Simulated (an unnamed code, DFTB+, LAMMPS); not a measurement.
# Ladder of methods for the equilibrium lattice constant a of fcc Pd

Reference value: 3.876 Å (measured, static lattice: zero-point anharmonic expansion removed; as tabulated in Mejia-Rodriguez and Trickey (2018), arXiv:1807.09216).

| level (code) | value (Å) | error (%) |
|---|---|---|
| Lennard-Jones uff-vdw (LAMMPS) | 3.984 | +2.79 |
| GFN1-xTB as cut by DFTB+ | 3.992 | +2.99 |
| PBE (unnamed code) | 3.943 | +1.73 |
| B3LYP (VWN-RPA form) (unnamed code) | 3.988 | +2.89 |
| Hartree–Fock (unnamed code) | 4.878 | +26 |

Leaving aside Lennard-Jones uff-vdw (doubt noted below): Of the ranked levels PBE (+1.73 %) comes nearest. Farthest off among them: Hartree–Fock (+26 %). Every ranked level misses the reference by more than 0.3 %. Even the nearest is off by 1.73 %. All 4 levels lie above the reference.

The crystal itself was run without spin with PBE, B3LYP (VWN-RPA form), Hartree–Fock; a magnetic state was not tried in these runs. Lennard-Jones uff-vdw: this is a force field's van der Waals term alone, without bonds or charges. GFN1-xTB as cut by DFTB+: the method was fitted mainly to molecules. GFN1-xTB as cut by DFTB+: codes differ in how they cut the long-range tail of xTB's charge interaction in a crystal, so the value belongs to this code. Hartree–Fock: the state found is an insulator with a gap of about 5.2 eV, whereas real Pd is a metal, and its very large cell belongs to that weakly bound state; a metallic or magnetic Hartree–Fock solution may have another lattice constant. Cutoffs and k meshes differ between the levels. The unnamed code's density-functional and Hartree–Fock values are scalar-relativistic unless marked +SOC, with PAW data made under PBE.

Differences are worked out from the printed values.

The unnamed code is an electronic-structure program.
